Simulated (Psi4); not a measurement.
# BLYP/def2-SVPD run of C3HN (cyanoacetylene)

Aim: the vertical singlet–triplet gap of C3HN (cyanoacetylene) at BLYP/def2-SVPD, from 2 runs. 

The calculation is run with Psi4 1.11.

1 further run of the same task is left out (it didn't finish).

**Measured values to compare with.**

From NIST CCCBDB, for the gas: dipole moment 3.72 D.

How close the calculation comes is told below.

### Step 1. The structure to begin with

The species is C3HN (5 atoms), meant as a singlet with charge 0. As SMILES, `C#CC#N`. The coordinates come from a PBE0-D4/def2-TZVP relaxation.

Bond lengths: C1–C2 1.201 Å, C2–C3 1.369 Å, C3–N4 1.154 Å, C1–H5 1.066 Å. Angles: C1–C2–C3 180.0°, C2–C3–N4 180.0°, C2–C1–H5 179.9°.

### Step 2. The energy at BLYP/def2-SVPD

Input file job.json:

```json
{
 "schema_name": "qcschema_input",
 "schema_version": 1,
 "molecule": {
  "schema_name": "qcschema_molecule",
  "schema_version": 2,
  "symbols": ["C", "C", "C", "N", "H"],
  "geometry": [-0.26040426, 2.36782683, 0.28119125, -0.00056692, 0.13020213, 0.00396842, 0.29763186, -2.41998328, -0.31180481, 0.55009927, -4.57011366, -0.5775003, -0.49246263, 4.35298413, 0.52591078],
  "molecular_charge": 0,
  "molecular_multiplicity": 1,
  "fix_symmetry": "c1",
  "fix_com": true,
  "fix_orientation": true
 },
 "driver": "energy",
 "model": {
  "method": "blyp",
  "basis": "def2-SVPD"
 },
 "keywords": {
  "puream": true,
  "e_convergence": 1e-09,
  "d_convergence": 1e-08,
  "scf_type": "pk",
  "dft_radial_points": 99,
  "dft_spherical_points": 590,
  "scf_properties": ["LOWDIN_CHARGES", "MAYER_INDICES", "WIBERG_LOWDIN_INDICES"]
 }
}
```

Launch:

```console
psi4 --qcschema job.json -n 1 --memory 1600MB
```

stdout:

```text
[...]
  Running in c1 symmetry.
[...]
  Nuclear repulsion =   77.250015157316142
[...]
  Multiplicity = 1
[...]
  Nalpha       = 13
  Nbeta        = 13
[...]
    Number of basis functions: 88
[...]
   @RKS iter   1:  -169.14010898627748   -2.88020e-01   7.84828e-03 ADIIS/DIIS
[...]
   @RKS iter  11:  -169.41327603347901   -8.86757e-12   7.73472e-09 DIIS
[...]
    Orbital Energies [Eh]
    ---------------------
    Doubly Occupied:
       1A    -14.048068     2A     -9.996701     3A     -9.988877
       4A     -9.984593     5A     -0.841308     6A     -0.730920
       7A     -0.618108     8A     -0.505743     9A     -0.364903
      10A     -0.364903    11A     -0.331489    12A     -0.282789
      13A     -0.282789
[...]
  @RKS Final Energy:  -169.41327603347901
   => Energetics <=
    Nuclear Repulsion Energy =             77.2500151573161418
    One-Electron Energy =                -379.8393502555113059
    Two-Electron Energy =                 156.5086148680716747
    DFT Exchange-Correlation Energy =     -23.3325558033554827
    Empirical Dispersion Energy =           0.0000000000000000
    VV10 Nonlocal Energy =                  0.0000000000000000
    Total Energy =                       -169.4132760334790078
[...]
 Multipole Moments:
 ------------------------------------------------------------------------------------
     Multipole            Electronic (a.u.)      Nuclear  (a.u.)        Total (a.u.)
 ------------------------------------------------------------------------------------
 L = 1.  Multiply by 2.5417464519 to convert [e a0] to [Debye]
 Dipole X            :         -3.7505365            3.5781963           -0.1723401
 Dipole Y            :         28.6418951          -27.1695374            1.4723577
 Dipole Z            :          3.8584110           -3.6764622            0.1819489
 Magnitude           :                                                    1.4935340
[...]
```

The result, in JSON:

```text
{
 "driver": "energy",
 "model": {
  "method": "blyp",
  "basis": "def2-SVPD"
 },
 "success": true,
 "return_result": -169.413276033479,
 "properties": {
  "calcinfo_nbasis": 88,
  "calcinfo_nmo": 88,
  "calcinfo_nalpha": 13,
  "calcinfo_nbeta": 13,
  "calcinfo_natom": 5,
  "nuclear_repulsion_energy": 77.25001515731614,
  "return_energy": -169.413276033479,
  "scf_one_electron_energy": -379.8393502555113,
  "scf_two_electron_energy": 156.50861486807167,
  "scf_xc_energy": -23.332555803355483,
  "scf_dipole_moment": [-0.17234013548459037, 1.4723576947127341, 0.18194885311871767],
  "scf_total_energy": -169.413276033479,
  "scf_iterations": 11
 }
}
```

Wall time 7.5 s (1 thread of Intel Xeon 6975P-C (Granite Rapids), shared host); peak memory 0.97 GiB.

### Step 3. The triplet: energy and gradient at UBLYP/def2-SVPD

Input file c3hn.xyz:

```xyz
5
C3HN
C     -0.137800     1.253000     0.148800
C     -0.000300     0.068900     0.002100
C      0.157500    -1.280600    -0.165000
N      0.291100    -2.418400    -0.305600
H     -0.260600     2.303500     0.278300
```

Input file run.py:

```python
import psi4

psi4.set_memory(1600000000)
psi4.set_num_threads(1)
psi4.core.set_output_file('run.log', False)

with open('c3hn.xyz') as f:
    atoms = ''.join(f.readlines()[2:])
geom = psi4.geometry('0 3\n' + atoms + 'symmetry c1')

options = {'basis': 'def2-SVPD', 'reference': 'uks', 'puream': True, 'e_convergence': 1e-09, 'd_convergence': 1e-08, 'scf_type': 'pk', 'dft_radial_points': 99, 'dft_spherical_points': 590, 'maxiter': 100}
psi4.set_options(options)

e_tot, wfn = psi4.gradient('blyp', molecule=geom, return_wfn=True)
psi4.oeprop(wfn, 'MULLIKEN_CHARGES', 'QUADRUPOLE', 'LOWDIN_CHARGES')
print('gradient / Eh bohr^-1')
print(e_tot.np.round(6))
print(f'energy = {wfn.energy():.10f} Eh')
```

Launch:

```console
python run.py
```

run.log, shortened:

```text
[...]
  Running in c1 symmetry.
[...]
  Nuclear repulsion =   77.250015080974137
[...]
  Multiplicity = 3
[...]
  Nalpha       = 14
  Nbeta        = 12
[...]
    Number of basis functions: 88
[...]
   @UKS iter   1:  -168.98496137570109   -1.32872e-01   7.35809e-03 ADIIS/DIIS
[...]
   @UKS iter  15:  -169.24778187659160   -1.42109e-12   6.15114e-09 DIIS
[...]
   @S^2 Observed:                2.004582295E+00
[...]
  @UKS Final Energy:  -169.24778187659160
   => Energetics <=
    Nuclear Repulsion Energy =             77.2500150809741370
    One-Electron Energy =                -379.5270480808414959
    Two-Electron Energy =                 156.3902201403156198
    DFT Exchange-Correlation Energy =     -23.3609690170398814
    Empirical Dispersion Energy =           0.0000000000000000
    VV10 Nonlocal Energy =                  0.0000000000000000
    Total Energy =                       -169.2477818765916027
[...]
  -Total Gradient:
     Atom            X                  Y                   Z
    ------   -----------------  -----------------  -----------------
       1        0.020622779954    -0.177979947299    -0.022053566518
       2       -0.027167684446     0.233555080985     0.028944971492
       3        0.023878380745    -0.203668309120    -0.025204283885
       4       -0.018353036035     0.156495506029     0.019350804818
       5        0.001019514253    -0.008401998758    -0.001037886548
[...]
 Multipole Moments:
 ------------------------------------------------------------------------------------
     Multipole            Electronic (a.u.)      Nuclear  (a.u.)        Total (a.u.)
 ------------------------------------------------------------------------------------
 L = 1.  Multiply by 2.5417464519 to convert [e a0] to [Debye]
 Dipole X            :          0.1533517           -0.3192847           -0.1659330
 Dipole Y            :         -1.3181803            2.7353105            1.4171302
 Dipole Z            :         -0.1630318            0.3381480            0.1751162
 Magnitude           :                                                    1.4375178
 L = 2.  Multiply by 1.3450342976 to convert [e a0^2] to [Debye ang]
 Quadrupole XX       :        -19.7237761            2.8106355          -16.9131406
 Quadrupole XY       :         24.0578468          -24.0578149            0.0000319
[...]
  Mulliken Charges: (a.u.)
   Center  Symbol    Alpha    Beta     Spin     Total
[...]
```

The script printed:

```text
gradient / Eh bohr^-1
[[ 0.020623 -0.17798  -0.022054]
 [-0.027168  0.233555  0.028945]
 [ 0.023878 -0.203668 -0.025204]
 [-0.018353  0.156496  0.019351]
 [ 0.00102  -0.008402 -0.001038]]
energy = -169.2477818766 Eh
```

Run time: 18 s. Hardware: 1 thread of Intel Xeon 6975P-C (Granite Rapids), shared host; peak memory 0.97 GiB.

### Step 4. What came out

Level: BLYP/def2-SVPD.

| quantity | value |
| --- | --- |
| singlet: total energy | -169.41328 Eh |
| singlet: dipole moment | 3.80 D |
| singlet: HOMO energy | -7.70 eV |
| singlet: LUMO energy | -2.45 eV |
| singlet: HOMO–LUMO gap | 5.24 eV |
| triplet: total energy | -169.24778 Eh |
| triplet: dipole moment | 3.65 D |
| triplet: HOMO energy (highest over α and β) | -3.28 eV |
| triplet: ⟨S²⟩ | 2.005 |
| triplet: largest force on an atom | 12.182 eV/Å |
| vertical energy of the triplet above the singlet | 4.503 eV |

What this shows: At this shape the triplet lies 4.50 eV (435 kJ/mol) above the singlet. At BLYP/def2-SVPD: Experiment gives 3.72 D for the dipole moment (NIST CCCBDB), so the computed value is 0.08 D (2.0 %) too high. Mulliken charges (triplet) run from -1.90 on C1 to +2.40 on C2; in a basis this large or diffuse they mean little.
